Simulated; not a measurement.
bcc Li, treated with PBEsol (PAW).

Run with plane-wave cutoff 520 eV, 22×22×22 k mesh, Fermi–Dirac smearing 0.05 eV, scalar-relativistic PAW data made under PBE.

Pressure at four volumes; x = ln(V/20.246 Å³). One pressure is withheld.

| V (Å³/atom) | x | P (GPa) |
|---|---|---|
| 19.031 | -0.0619 | 0.936 |
| 20.246 | 0.0000 | -0.003 |
| 21.056 | 0.0392 | -0.506 |
| 21.461 | 0.0583 | ? |

Question: Pass a parabola P(x) through the three rows shown, estimate the bulk modulus and its pressure derivative near zero pressure, and predict the withheld pressure.

Answer: Slopes between the rows: (-0.003 − (0.936))/(0.0000 − (-0.0619)) = -15.17 and (-0.506 − (-0.003))/(0.0392 − (0.0000)) = -12.83 GPa. Their difference over the span 0.1011 is c = 2.34/0.1011 = 23.1 GPa, so P(x) = 0.936 + (-15.17)(x − (-0.0619)) + 23.1 (x − (-0.0619))(x − (0.0000)). At the middle row B = −dP/dx = −[-15.17 + 23.1 × 0.0619] = 13.7 GPa, and B′ = dB/dP = 2c/B = 3.4. At x = 0.0583 the parabola gives -0.726 GPa; the run gives -0.727 GPa. The Birch–Murnaghan fit to the energies at all volumes has B0 = 13.7 GPa and B′ = 3.3.

Measured, for comparison: bulk modulus 13.8 GPa (corrected for temperature and zero-point phonon effects, sources range from 13.1 to 13.9; as tabulated in Levämäki et al. (2014), arXiv:1402.3671). Computed less measured: bulk modulus -0.7 % (inside the range of the sources held).
